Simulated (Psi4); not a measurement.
**C3H3NO (oxazole) at wB97M-V/def2-SVP**

Aim: the energy change on altering one bond length of C3H3NO (oxazole) at wB97M-V/def2-SVP, from 2 runs. 

Program for the calculation: Psi4 1.11.

1 further run of the same task is left out (set aside as unsound or not needed).

**Measured values to compare with.**

NIST CCCBDB quotes, for the gas: dipole moment 1.5 D.

How close the calculation comes is told below.

### Step 1. The molecule

The species is C3H3NO (8 atoms), meant as a singlet with charge 0. SMILES: `c1cocn1`. The shape is that of a PBE0-D4/def2-TZVP optimisation.

Bond lengths: C1–C2 1.348 Å, C2–O3 1.358 Å, O3–C4 1.344 Å, C1–N5 1.382 Å, C4–N5 1.285 Å, C1–H6 1.078 Å, C2–H7 1.076 Å, C4–H8 1.079 Å. Some angles: C1–C2–O3 107.9°, C2–C1–N5 109.0°, C2–O3–C4 104.3°, O3–C4–N5 114.7°, C1–N5–C4 104.2°, C1–C2–H7 135.2°, O3–C2–H7 117.0°, C2–C1–H6 129.0°, N5–C1–H6 122.1°, O3–C4–H8 116.9°.

### Step 2. The energy at wB97M-V/def2-SVP

The input, c3h3no.xyz:

```xyz
8
C3H3NO
C     -0.061900     0.929600     0.395600
C      1.003400     0.196300     0.014100
O      0.543600    -0.991000    -0.459600
C     -0.792200    -0.904500    -0.335200
N     -1.214100     0.202900     0.162800
H     -0.086300     1.920900     0.818200
H      2.069100     0.345200     0.007300
H     -1.369200    -1.756600    -0.659100
```

The input, calc.py:

```python
import psi4

psi4.set_memory('1600 MB')
psi4.set_num_threads(1)
psi4.set_output_file('c3h3no.out', False)

with open('c3h3no.xyz') as f:
    atoms = ''.join(f.readlines()[2:])
m = psi4.geometry('0 1\n' + atoms + 'symmetry c1')

psi4.set_options({
    'basis': 'def2-SVP',
    'puream': True,
    'e_convergence': 1e-09,
    'd_convergence': 1e-08,
    'scf_type': 'pk',
    'dft_radial_points': 99,
    'dft_spherical_points': 590,
})

e, wfn = psi4.energy("wb97m-v", return_wfn=True)
print(f'wb97m-v energy: {e:.10f} Eh')
```

Run with:

```console
python calc.py
```

c3h3no.out (excerpt; [...] marks lines left out):

```text
[...]
  Running in c1 symmetry.
[...]
  Nuclear repulsion =  164.211462562789649
[...]
  Multiplicity = 1
[...]
  Nalpha       = 18
  Nbeta        = 18
[...]
    Number of basis functions: 85
[...]
   @RKS iter   1:  -245.69703503059009   -1.66219e-01   5.37604e-03 ADIIS/DIIS
[...]
   @RKS iter  13:  -245.80623808832050   -5.48539e-12   4.56343e-09 DIIS
[...]
    Orbital Energies [Eh]
    ---------------------
    Doubly Occupied:
       1A    -19.426837     2A    -14.515751     3A    -10.445764
       4A    -10.419275     5A    -10.387307     6A     -1.266782
       7A     -1.044928     8A     -0.889166     9A     -0.745381
      10A     -0.711903    11A     -0.664551    12A     -0.598498
      13A     -0.565543    14A     -0.533171    15A     -0.508571
      16A     -0.428612    17A     -0.395536    18A     -0.351702
[...]
  @RKS Final Energy:  -245.80623808832050
   => Energetics <=
    Nuclear Repulsion Energy =            164.2114625627896487
    One-Electron Energy =                -657.6212312895088417
    Two-Electron Energy =                 270.8502364955747908
    DFT Exchange-Correlation Energy =     -23.3879314610623190
    Empirical Dispersion Energy =           0.0000000000000000
    VV10 Nonlocal Energy =                  0.1412256038862738
    Total Energy =                       -245.8062380883204696
[...]
 Multipole Moments:
 ------------------------------------------------------------------------------------
     Multipole            Electronic (a.u.)      Nuclear  (a.u.)        Total (a.u.)
 ------------------------------------------------------------------------------------
 L = 1.  Multiply by 2.5417464519 to convert [e a0] to [Debye]
 Dipole X            :         -0.2300097            0.8217875            0.5917778
 Dipole Y            :         -0.9604520            0.8734873           -0.0869646
 Dipole Z            :         -0.3926860            0.3168133           -0.0758726
 Magnitude           :                                                    0.6029266
[...]
```

The script printed:

```text
wb97m-v energy: -245.8062380883 Eh
```

Run time: 1.9 min. Hardware: 1 thread of Intel Xeon 6975P-C (Granite Rapids), shared host; peak memory 0.98 GiB.

### Step 3. The distorted shape at the same level

The input, job.inp:

```
memory 1600 mb

molecule {
  0 1
  C     -0.042380     0.136573     0.057526
  C      1.022920    -0.596727    -0.323974
  O      0.563120    -1.784027    -0.797674
  C     -0.772680    -1.697527    -0.673274
  N     -1.194580    -0.590127    -0.175274
  H     -0.086300     1.920900     0.818200
  H      2.088620    -0.447827    -0.330774
  H     -1.349680    -2.549627    -0.997174
  symmetry c1
}

set basis def2-SVP
set puream true
set e_convergence 1e-09
set d_convergence 1e-08
set scf_type pk
set dft_radial_points 99
set dft_spherical_points 590

result, w = energy("wb97m-v", return_wfn=True)
print_variables()
```

Run with:

```console
psi4 job.inp job.out -n 1
```

job.out (excerpt; [...] marks lines left out):

```text
[...]
  Running in c1 symmetry.
[...]
  Nuclear repulsion =  161.529978066420568
[...]
  Multiplicity = 1
[...]
  Nalpha       = 18
  Nbeta        = 18
[...]
    Number of basis functions: 85
[...]
   @RKS iter   1:  -245.51608725099410   -2.51946e-01   5.81018e-03 DIIS/ADIIS
[...]
   @RKS iter  13:  -245.66630682008122   -1.27613e-11   9.83358e-09 DIIS
[...]
    Orbital Energies [Eh]
    ---------------------
    Doubly Occupied:
       1A    -19.434930     2A    -14.529603     3A    -10.456717
       4A    -10.434679     5A    -10.428605     6A     -1.275625
       7A     -1.054959     8A     -0.893132     9A     -0.739439
      10A     -0.718593    11A     -0.651005    12A     -0.606332
      13A     -0.567188    14A     -0.522590    15A     -0.437102
      16A     -0.432959    17A     -0.386491    18A     -0.358169
[...]
  @RKS Final Energy:  -245.66630682008122
   => Energetics <=
    Nuclear Repulsion Energy =            161.5299780664205684
    One-Electron Energy =                -652.0011206294212798
    Two-Electron Energy =                 267.9117220100645227
    DFT Exchange-Correlation Energy =     -23.2479977950777830
    Empirical Dispersion Energy =           0.0000000000000000
    VV10 Nonlocal Energy =                  0.1411115279328155
    Total Energy =                       -245.6663068200811892
[...]
 Multipole Moments:
 ------------------------------------------------------------------------------------
     Multipole            Electronic (a.u.)      Nuclear  (a.u.)        Total (a.u.)
 ------------------------------------------------------------------------------------
 L = 1.  Multiply by 2.5417464519 to convert [e a0] to [Debye]
 Dipole X            :         -0.2618764            0.8042903            0.5424139
 Dipole Y            :         -1.8361844            1.5843377           -0.2518467
 Dipole Z            :         -0.7624961            0.6198548           -0.1426414
 Magnitude           :                                                    0.6148057
[...]
```

Run time: 1.9 min. Hardware: 1 thread of Intel Xeon 6975P-C (Granite Rapids), shared host; peak memory 0.97 GiB.

### Step 4. Results

At wB97M-V/def2-SVP:

| quantity | value |
| --- | --- |
| first shape: total energy | -245.80624 Eh |
| first shape: dipole moment | 1.53 D |
| first shape: HOMO energy | -9.57 eV |
| first shape: LUMO energy | 2.33 eV |
| first shape: HOMO–LUMO gap | 11.90 eV |
| distorted shape: total energy | -245.66631 Eh |
| distorted shape: dipole moment | 1.56 D |
| distorted shape: HOMO energy | -9.75 eV |
| distorted shape: LUMO energy | -0.12 eV |
| distorted shape: HOMO–LUMO gap | 9.63 eV |
| energy change with the C1–H6 bond stretched from 1.078 to 1.940 Å | 3.808 eV |

With the C1–H6 bond stretched from 1.078 to 1.940 Å the energy rises by 3.81 eV (367 kJ/mol). The first shape isn't relaxed at this level, so the change isn't measured from a minimum. A restricted reference can't describe the breaking bond well at this length. The measured dipole moment is 1.50 D (NIST CCCBDB); the computed value is 0.03 D (2.2 %) too high.
